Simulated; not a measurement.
**SiH2O (singlet): correlated methods under varied settings**

Aim: run SiH2O (singlet) at one geometry under a spread of methods and options, and see what each costs and gives.

The runs use an electronic-structure code, Gaussian basis; the settings change from run to run.

23 further runs of the same task are left out: 8 for a known fault of the program, 7 that didn't finish, 8 set aside as unsound or not needed.

## (1) What is computed

The geometry is a PBE0/def2-TZVP stationary point (not a proven minimum).

4 atoms, charge 0, spin multiplicity 1.

Atoms are counted from 1 here; the program's logs count them from 0.

Bond lengths: Si1–O2 1.516 Å, Si1–H3 1.486 Å, Si1–H4 1.486 Å. Angles: O2–Si1–H3 124.0°, O2–Si1–H4 124.0°, H3–Si1–H4 111.9°.

## (2) NEVPT2(6,4)/cc-pVDZ

Input file in.yaml:

```yaml
crystal:
  periodic: [false, false, false]
  atoms:
    - {symbol: Si, position_ang: [0.000000, 0.000000, 0.489694]}
    - {symbol: O, position_ang: [0.000000, 0.000000, -1.026105]}
    - {symbol: H, position_ang: [0.000000, 1.230909, 1.321383]}
    - {symbol: H, position_ang: [0.000000, -1.230909, 1.321383]}
basis:
  gaussian: {orbitals: cc-pVDZ, fitting: {mean_field: def2-universal-jkfit}}
correlation: {method: sc_nevpt2, electrons: outside_noble_gas, active_space: {window: {electrons: 6, orbitals: 4}, states: [{multiplicity: 1, weights: [1, 0.5]}], root: 1}}
scf: {lower_state_search: full}
```

Launch:

```bash
$ dft run in.yaml --threads 1 --pin off --events-out ev --progress --plain --max-ram 2393MiB
```

Standard output:

```text
Functional definition: HF
  name "HF"
  cite "Fock, Z. Phys. 61, 126 (1930) doi:10.1007/BF01340294"
  parent pbe
  exchange = exact_x
  correlation = 0
241 factors; integrals over basis functions are off by at most 3.4e-1 eV
mean field evaluation 1: about -9925.8437 eV, gradient 4.4e1 eV
mean field evaluation 2: about -9926.2575 eV, gradient 4.5e1 eV
mean field evaluation 4: about -9930.1362 eV, gradient 5.3e-1 eV
mean field evaluation 8: about -9930.1390 eV, gradient 2.1e-6 eV
mean field -9930.13903652 eV, -364.9258787021 hartree, gradient 2.1e-6 eV, S^2 0.000000; 0 other end points of the search recorded, 0 dependent functions left out
reference -9930.13903652 eV, -364.9258787021 hartree; 12, 12 occupied and 30, 30 virtual orbitals, 241 factors
state -9930.59356443 eV, -364.9425822946 hartree
state -9926.76142963 eV, -364.8017539382 hartree
state -9930.59356443 eV, -364.9425822946 hartree; corrected -9937.75179195 eV, -365.2056423041 hartree
state -9926.76142963 eV, -364.8017539382 hartree; corrected -9933.27213331 eV, -365.0410178853 hartree
Total energy: -9933.27213331 eV, -365.0410178853 hartree
```

It took 0.63 s on 1 thread of Intel Xeon Platinum 8259CL at 2.50GHz, shared host.

From the report: 6 determinants; active occupations (of the averaged states) 2.00, 1.90, 1.67, 0.43.

## (3) CCSD(T) on UHF/STO-3G

Input file in.yaml:

```yaml
crystal:
  periodic: [false, false, false]
  atoms:
    - {symbol: Si, position_ang: [0.000000, 0.000000, 0.489694]}
    - {symbol: O, position_ang: [0.000000, 0.000000, -1.026105]}
    - {symbol: H, position_ang: [0.000000, 1.230909, 1.321383]}
    - {symbol: H, position_ang: [0.000000, -1.230909, 1.321383]}
basis:
  gaussian: {orbitals: STO-3G, fitting: {mean_field: def2-universal-jkfit}}
magnetization: {spin_polarized: true, initial_magnetization: 0}
correlation: {method: ccsd_t, electrons: outside_noble_gas}
accuracy: high
output: {forces: true}
```

The command is unchanged.

Standard output, cut to the lines that bear on the results:

```text
Functional definition: HF
  name "HF"
  cite "Fock, Z. Phys. 61, 126 (1930) doi:10.1007/BF01340294"
  parent pbe
[...]
241 factors; integrals over basis functions are off by at most 7.5e-3 eV
[...]
mean field -9810.33990099 eV, -360.5233416742 hartree, gradient 2.6e-8 eV, S^2 0.539177; 8 other end points of the search recorded, 0 dependent functions left out
determinant -9810.33990099 eV, -360.5233416742 hartree, with singles and doubles -9813.71115961 eV, -360.6472331434 hartree
determinant -9808.33664826 eV, -360.4497234940 hartree, with singles and doubles -9810.13405904 eV, -360.5157771219 hartree
determinant -9809.89314918 eV, -360.5069238480 hartree, with singles and doubles -9813.70643801 eV, -360.6470596277 hartree
determinant -9810.33990099 eV, -360.5233416742 hartree, with singles and doubles -9813.74761956 eV, -360.6485730218 hartree
[...]
6 core orbitals not correlated: weight in the atoms' cores, before any rotation towards them, 1.000 or more for the frozen orbitals, at most 0.000 for the correlated occupied ones
reference -9810.33990099 eV, -360.5233416742 hartree; 6, 6 occupied and 4, 4 virtual orbitals, 241 factors
second order -1.85480529 eV of doubles, -0.00000000 eV of singles
cycle   1  -3.40772073 eV  change   -2.2e-6 eV  update   1.7e-6
[...]
cycle  15  -3.40772602 eV  change  -9.8e-10 eV  update  1.6e-10
perturbative correction -0.08869396 eV, -0.0032594430 hartree
[...]
Total energy: -9813.83632097 eV, -360.6518327384 hartree
Atom 0 at     0.000000     0.000000     0.489694 Å, force     0.000000    -0.000000     4.397408 eV/Å
Atom 1 at     0.000000     0.000000    -1.026105 Å, force     0.000000     0.000000    -3.578051 eV/Å
Atom 2 at     0.000000     1.230909     1.321383 Å, force     0.000000    -0.581110    -0.409679 eV/Å
Atom 3 at     0.000000    -1.230909     1.321383 Å, force    -0.000000     0.581110    -0.409679 eV/Å
Dipole moment:     0.000000    -0.000000     0.287573 e Å
```

Run time: 1.1 s. Hardware: 1 thread of Intel Xeon Platinum 8259CL at 2.50GHz, shared host.

From the report: ⟨S²⟩ of the determinant 0.539 (pure singlet: 0.00); correlation -3.4964 eV; T1 0.089; largest double amplitude 0.30. The determinant is far from a pure spin state, so its energy mixes those of several spin states (harmless only where they are near-degenerate, as at dissociation).

## (4) CCSD(T) on RHF/cc-pVDZ

Input file in.yaml:

```yaml
crystal:
  periodic: [false, false, false]
  atoms:
    - {symbol: Si, position_ang: [0.000000, 0.000000, 0.489694]}
    - {symbol: O, position_ang: [0.000000, 0.000000, -1.026105]}
    - {symbol: H, position_ang: [0.000000, 1.230909, 1.321383]}
    - {symbol: H, position_ang: [0.000000, -1.230909, 1.321383]}
basis:
  gaussian: {orbitals: cc-pVDZ, fitting: {mean_field: def2-universal-jkfit}}
magnetization: {spin_polarized: false}
correlation: {method: ccsd_t, electrons: all}
```

Launched as before.

Standard output, cut to the lines that bear on the results:

```text
Functional definition: HF
  name "HF"
  cite "Fock, Z. Phys. 61, 126 (1930) doi:10.1007/BF01340294"
  parent pbe
[...]
241 factors; integrals over basis functions are off by at most 3.4e-1 eV
[...]
mean field -9930.13903623 eV, -364.9258786916 hartree, gradient 2.1e-6 eV, S^2 0.000000; 0 other end points of the search recorded, 0 dependent functions left out
reference -9930.13903623 eV, -364.9258786916 hartree; 12, 12 occupied and 30, 30 virtual orbitals, 241 factors
second order -8.14764406 eV of doubles, -0.00000000 eV of singles
cycle   1  -8.08400555 eV  change    6.4e-2 eV  update   1.2e-1
[...]
cycle  10  -8.52246862 eV  change    1.1e-5 eV  update   1.0e-5
perturbative correction -0.27205351 eV, -0.0099977820 hartree
Total energy: -9938.93355836 eV, -365.2490714186 hartree
```

Wall time 0.61 s (1 thread of Intel Xeon Platinum 8259CL at 2.50GHz, shared host).

From the report: correlation -8.7945 eV; T1 0.018; largest double amplitude 0.09.

## (5) CCSDT/6-31G*

Edit in.yaml of step 4 so:

```diff
@@ -8,4 +8,5 @@
 basis:
-  gaussian: {orbitals: cc-pVDZ, fitting: {mean_field: def2-universal-jkfit}}
+  gaussian: {orbitals: "6-31G*"}
 magnetization: {spin_polarized: false}
-correlation: {method: ccsd_t, electrons: all}
+hamiltonian: {xc: {name: PBE}}
+correlation: {method: ccsdt, electrons: valence}
```

Same command.

Standard output, cut to the lines that bear on the results:

```text
Functional definition: PBE
  name "PBE"
  cite "Perdew, Burke & Ernzerhof, Phys. Rev. Lett. 77, 3865 (1996) doi:10.1103/PhysRevLett.77.3865"
  parent pbe
[...]
647 factors; integrals over basis functions are off by at most 1.1e-7 eV
[...]
mean field -9949.70317978 eV, -365.6448477059 hartree, gradient 4.0e-6 eV, S^2 0.000000; 0 other end points of the search recorded, 0 dependent functions left out
6 core orbitals not correlated: weight in the atoms' cores, before any rotation towards them, 1.000 or more for the frozen orbitals, at most 0.000 for the correlated occupied ones
reference -9929.10215973 eV, -364.8877741828 hartree; 6, 6 occupied and 26, 26 virtual orbitals, 647 factors
second order -8.00047558 eV of doubles, -0.49955801 eV of singles
cycle   1  -7.61449910 eV  change    8.5e-1 eV  update   1.6e-1
[...]
cycle  15  -8.45336739 eV  change   -1.3e-7 eV  update   9.2e-7
Total energy: -9937.55552712 eV, -365.1984297046 hartree
```

Wall time 3.1 s (1 thread of Intel Xeon Platinum 8259CL at 2.50GHz, shared host).

From the report: correlation -8.4534 eV; T1 0.016; largest double amplitude 0.11. The orbitals are Kohn-Sham ones, so correlation energy and T1 don't compare with those on Hartree-Fock orbitals.

## (6) BCCD on UHF/cc-pVDZ

Edit in.yaml of step 5 so:

```diff
@@ -8,5 +8,6 @@
 basis:
-  gaussian: {orbitals: "6-31G*"}
-magnetization: {spin_polarized: false}
-hamiltonian: {xc: {name: PBE}}
-correlation: {method: ccsdt, electrons: valence}
+  gaussian: {orbitals: cc-pVDZ}
+magnetization: {spin_polarized: true, initial_magnetization: 0}
+correlation: {method: bccd, electrons: outside_noble_gas}
+accuracy: high
+scf: {omitted_lower_state_checks: [cluster_reference]}
```

Launched as before.

Standard output, cut to the lines that bear on the results:

```text
Functional definition: HF
  name "HF"
  cite "Fock, Z. Phys. 61, 126 (1930) doi:10.1007/BF01340294"
  parent pbe
[...]
870 factors; integrals over basis functions are off by at most 3.2e-9 eV
[...]
mean field -9930.13990567 eV, -364.9259106429 hartree, gradient 9.0e-8 eV, S^2 0.000000; 5 other end points of the search recorded, 0 dependent functions left out
6 core orbitals not correlated: weight in the atoms' cores, before any rotation towards them, 1.000 or more for the frozen orbitals, at most 0.000 for the correlated occupied ones
reference -9930.13990567 eV, -364.9259106429 hartree; 6, 6 occupied and 30, 30 virtual orbitals, 870 factors
second order -7.89911768 eV of doubles, -0.00000000 eV of singles
cycle   1  -7.82620160 eV  change    7.3e-2 eV  update   1.2e-1
[...]
cycle  22  -8.24404162 eV  change    1.2e-9 eV  update  8.4e-10
Total energy: -9938.38394729 eV, -365.2288735842 hartree
Checks for a lower state left out: cluster_reference
```

Wall time 3.2 s (1 thread of Intel Xeon Platinum 8259CL at 2.50GHz, shared host).

From the report: ⟨S²⟩ of the determinant 0.000 (pure singlet: 0.00); correlation -8.2440 eV; largest double amplitude 0.09.

## (7) CASSCF(8,6)/cc-pVDZ

Edit in.yaml of step 6 so:

```diff
@@ -9,5 +9,4 @@
   gaussian: {orbitals: cc-pVDZ}
-magnetization: {spin_polarized: true, initial_magnetization: 0}
-correlation: {method: bccd, electrons: outside_noble_gas}
+correlation: {active_space: {window: {electrons: 8, orbitals: 6}, states: [{multiplicity: 1, weights: [1, 1]}, {multiplicity: 3, weights: [1]}], root: 0}}
 accuracy: high
-scf: {omitted_lower_state_checks: [cluster_reference]}
+scf: {lower_state_search: full}
```

The command is unchanged.

Standard output:

```text
Functional definition: HF
  name "HF"
  cite "Fock, Z. Phys. 61, 126 (1930) doi:10.1007/BF01340294"
  parent pbe
  exchange = exact_x
  correlation = 0
870 factors; integrals over basis functions are off by at most 3.2e-9 eV
mean field evaluation 1: about -9925.8264 eV, gradient 4.4e1 eV
mean field evaluation 2: about -9925.8359 eV, gradient 4.4e1 eV
mean field evaluation 4: about -9930.1105 eV, gradient 2.3e0 eV
mean field evaluation 8: about -9930.1393 eV, gradient 2.2e-1 eV
mean field evaluation 16: about -9930.1399 eV, gradient 2.3e-8 eV
mean field -9930.13990567 eV, -364.9259106429 hartree, gradient 2.3e-8 eV, S^2 0.000000; 0 other end points of the search recorded, 0 dependent functions left out
reference -9930.13990567 eV, -364.9259106429 hartree; 12, 12 occupied and 30, 30 virtual orbitals, 870 factors
state -9931.24906354 eV, -364.9666714427 hartree
state -9927.56570448 eV, -364.8313104940 hartree
state -9927.75647710 eV, -364.8383212583 hartree
Total energy: -9931.24906354 eV, -364.9666714427 hartree
```

It took 3.6 s on 1 thread of Intel Xeon Platinum 8259CL at 2.50GHz, shared host.

From the report: 225 determinants; active occupations (of the averaged states) 2.00, 1.98, 1.94, 1.34, 0.73, 0.02.

## (8) HF/def2-mTZVP

Input file in.yaml:

```yaml
crystal:
  periodic: [false, false, false]
  atoms:
    - {symbol: Si, position_ang: [0.000000, 0.000000, 0.489694]}
    - {symbol: O, position_ang: [0.000000, 0.000000, -1.026105]}
    - {symbol: H, position_ang: [0.000000, 1.230909, 1.321383]}
    - {symbol: H, position_ang: [0.000000, -1.230909, 1.321383]}
basis:
  gaussian: {orbitals: def2-mTZVP, fitting: {mean_field: def2-universal-jkfit}}
magnetization: {spin_polarized: true, initial_magnetization: 0}
hamiltonian: {xc: hf}
scf: {lower_state_search: off}
output: {orbitals: {seedname: orbitals}}
```

Same command.

Standard output:

```text
Functional definition: HF
  name "HF"
  cite "Fock, Z. Phys. 61, 126 (1930) doi:10.1007/BF01340294"
  parent pbe
  exchange = exact_x
  correlation = 0
these checks for a lower state are left out or cut short: stability, starts, cluster_reference, orbital_swaps, neighbouring_geometries, increment
241 factors; integrals over basis functions are off by at most 8.8e-1 eV
mean field evaluation 1: about -9926.7414 eV, gradient 3.3e1 eV
mean field evaluation 2: about -9927.0642 eV, gradient 3.4e1 eV
mean field evaluation 4: about -9931.2573 eV, gradient 3.7e-1 eV
mean field evaluation 8: about -9931.2598 eV, gradient 2.6e-6 eV
mean field -9931.25978199 eV, -364.9670653384 hartree, gradient 2.6e-6 eV, S^2 0.000000; 0 other end points of the search recorded, 0 dependent functions left out
reference -9931.25978199 eV, -364.9670653384 hartree; 12, 12 occupied and 40, 40 virtual orbitals, 241 factors
Total energy: -9931.25978199 eV, -364.9670653384 hartree
Checks for a lower state left out: stability, starts, cluster_reference, orbital_swaps, neighbouring_geometries, increment
```

Wall time 0.18 s (1 thread of Intel Xeon Platinum 8259CL at 2.50GHz, shared host).

From the report: ⟨S²⟩ of the determinant 0.000 (pure singlet: 0.00).

## (9) CCSDT on UHF/6-31G

Edit in.yaml of step 8 so:

```diff
@@ -8,6 +8,6 @@
 basis:
-  gaussian: {orbitals: def2-mTZVP, fitting: {mean_field: def2-universal-jkfit}}
+  gaussian: {orbitals: 6-31G}
 magnetization: {spin_polarized: true, initial_magnetization: 0}
-hamiltonian: {xc: hf}
-scf: {lower_state_search: off}
-output: {orbitals: {seedname: orbitals}}
+correlation: {method: ccsdt, electrons: outside_noble_gas}
+accuracy: high
+scf: {lower_state_search: full}
```

Launched as before.

Standard output, cut to the lines that bear on the results:

```text
Functional definition: HF
  name "HF"
  cite "Fock, Z. Phys. 61, 126 (1930) doi:10.1007/BF01340294"
  parent pbe
[...]
544 factors; integrals over basis functions are off by at most 4.2e-9 eV
[...]
mean field -9926.94003290 eV, -364.8083174875 hartree, gradient 3.0e-8 eV, S^2 0.040333; 7 other end points of the search recorded, 0 dependent functions left out
determinant -9926.94003290 eV, -364.8083174875 hartree, with singles and doubles -9932.54464756 eV, -365.0142832772 hartree
determinant -9924.72402090 eV, -364.7268805484 hartree, with singles and doubles -9928.85937413 eV, -364.8788519767 hartree
determinant -9926.93958239 eV, -364.8083009314 hartree, with singles and doubles -9932.54478071 eV, -365.0142881704 hartree
determinant -9926.94003290 eV, -364.8083174875 hartree, with singles and doubles -9932.54593505 eV, -365.0143305916 hartree
determinant -9926.93958239 eV, -364.8083009314 hartree, with singles and doubles -9932.54487723 eV, -365.0142917174 hartree
6 core orbitals not correlated: weight in the atoms' cores, before any rotation towards them, 1.000 or more for the frozen orbitals, at most 0.000 for the correlated occupied ones
reference -9926.93958239 eV, -364.8083009314 hartree; 6, 6 occupied and 14, 14 virtual orbitals, 544 factors
second order -5.48975828 eV of doubles, -0.00000000 eV of singles
cycle   1  -5.16309812 eV  change    3.3e-1 eV  update   1.4e-1
[...]
cycle  24  -5.80897093 eV  change   -1.2e-9 eV  update  6.8e-10
Total energy: -9932.74855331 eV, -365.0217766754 hartree
```

It took 5 s on 1 thread of Intel Xeon Platinum 8259CL at 2.50GHz, shared host.

From the report: ⟨S²⟩ of the determinant 0.000 (pure singlet: 0.00); correlation -5.8090 eV; T1 0.023; largest double amplitude 0.14.

## (10) BCCD(T) on UHF/cc-pVDZ

Edit in.yaml of step 9 so:

```diff
@@ -8,6 +8,6 @@
 basis:
-  gaussian: {orbitals: 6-31G}
+  gaussian: {orbitals: cc-pVDZ}
 magnetization: {spin_polarized: true, initial_magnetization: 0}
-correlation: {method: ccsdt, electrons: outside_noble_gas}
-accuracy: high
-scf: {lower_state_search: full}
+correlation: {method: bccd_t, electrons: all}
+scf: {lower_state_search: off}
+output: {forces: true}
```

Same command.

Standard output, cut to the lines that bear on the results:

```text
Functional definition: HF
  name "HF"
  cite "Fock, Z. Phys. 61, 126 (1930) doi:10.1007/BF01340294"
  parent pbe
[...]
397 factors; integrals over basis functions are off by at most 1.2e-3 eV
[...]
mean field -9930.13978238 eV, -364.9259061119 hartree, gradient 7.5e-6 eV, S^2 0.000000; 0 other end points of the search recorded, 0 dependent functions left out
reference -9930.13978238 eV, -364.9259061119 hartree; 12, 12 occupied and 30, 30 virtual orbitals, 397 factors
second order -8.15283744 eV of doubles, -0.00000000 eV of singles
cycle   1  -8.06358144 eV  change    8.9e-2 eV  update   1.2e-1
[...]
cycle  14  -8.48206506 eV  change   -3.9e-7 eV  update   2.6e-7
perturbative correction -0.31495950 eV, -0.0115745481 hartree
[...]
Total energy: -9938.93680694 eV, -365.2491908017 hartree
Atom 0 at     0.000000     0.000000     0.489694 Å, force     0.000000    -0.000000     2.371458 eV/Å
Atom 1 at     0.000000     0.000000    -1.026105 Å, force    -0.000000     0.000000    -2.582509 eV/Å
Atom 2 at     0.000000     1.230909     1.321383 Å, force     0.000000     0.071362     0.105526 eV/Å
Atom 3 at     0.000000    -1.230909     1.321383 Å, force    -0.000000    -0.071362     0.105526 eV/Å
Dipole moment:    -0.000000    -0.000000     0.653949 e Å
Checks for a lower state left out: starts, cluster_reference, orbital_swaps, neighbouring_geometries, increment
```

Run time: 15 s. Hardware: 1 thread of Intel Xeon Platinum 8259CL at 2.50GHz, shared host; peak memory 0.27 GiB.

From the report: ⟨S²⟩ of the determinant 0.000 (pure singlet: 0.00); correlation -8.7970 eV; largest double amplitude 0.09.

## (11) All runs side by side

Where basis and cores are those of an earlier RCCSDT(Q)/cc-pVDZ run (-9938.7472 eV), and the state is the same kind, the miss against it is given.

| level | correlated | functions | energy (eV) | from RCCSDT(Q) (meV) | time |
| --- | --- | --- | --- | --- | --- |
| NEVPT2(6,4)/cc-pVDZ (excited root 1 of an average) | outside noble gas | 42 | -9933.2721 |  | 0.63 s |
| CCSD(T) on UHF/STO-3G | outside noble gas | 16 | -9813.8363 |  | 1.1 s |
| CCSD(T) on RHF/cc-pVDZ | all | 42 | -9938.9336 |  | 0.61 s |
| CCSDT/6-31G* (on PBE orbitals) | valence | 38 | -9937.5555 |  | 3.1 s |
| BCCD on UHF/cc-pVDZ | outside noble gas | 42 | -9938.3839 | 363.2 | 3.2 s |
| CASSCF(8,6)/cc-pVDZ (lowest root of an average) |  | 42 | -9931.2491 |  | 3.6 s |
| HF/def2-mTZVP |  | 52 | -9931.2598 |  | 0.18 s |
| CCSDT on UHF/6-31G | outside noble gas | 26 | -9932.7486 |  | 5 s |
| BCCD(T) on UHF/cc-pVDZ | all | 42 | -9938.9368 |  | 15 s |

## (12) Results

| quantity | value |
| --- | --- |
| runs | 9 |
| quickest | HF/def2-mTZVP, 0.18 s |
| slowest | BCCD(T) on UHF/cc-pVDZ, 15 s |

**Reading.** Total energies in different bases, with other cores or another treatment of relativity can't be set against each other. BCCD(T) on UHF/cc-pVDZ took 84 times as long as HF/def2-mTZVP; the jobs differ in more than the method.
